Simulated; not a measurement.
According to PBEsol (plane waves, PAW), In$_{2}$O$_{3}$ in the corundum structure (R-3c) relaxes to a = 5.512 Å, c = 14.537 Å. Against the elements it lies at -153 kJ/mol of atoms, with no fitted shifts.

The Kohn–Sham gap is 1.11 eV (indirect). The screened hybrid HSE06 puts the gap at 2.73 eV. Gap from PBEsol with spin–orbit coupling: 1.11 eV. Electrons at the band edge weigh 0.15 mₑ (isotropic).

An equation-of-state fit gives a bulk modulus of 161 GPa. The relaxed-ion elastic constants in GPa are C11 = 282, C12 = 150, C13 = 113, C14 = 7.5, C33 = 209, C44 = 60.5. The elastic constants imply a Debye temperature near 422 K. Perturbation theory gives ε∞ = 5.24 (xx = yy), 4.98 (zz). Born charges are In +3.36, O -2.24 e.

Measured, for comparison: gap (eV) 3.02 [optical gap; temperature not stated; as given in Jiangang He, Cesare Franchini, Journal of Physics Condensed Matter (2017), arXiv:1706.08159] against 1.11 (1.11 with spin–orbit coupling); HSE06 2.73. The calculation is for a static lattice.

The first step of the workflow began from a Materials Project structure, measured or hypothetical; the Crystallography Open Database files this formula in space group No. 167, but the cells were not matched. It is not the phase usual at ambient conditions (space group No. 206). Symmetry was held in the PBEsol relaxation; its stability against distortions is not shown here. The references are the lowest solids computed at this level, not always the standard phases (solids in place of the gases). Scalar-relativistic: spin–orbit coupling is off unless named, which matters more the heavier the elements.

Potentials: the later of the program's two PAW sets.
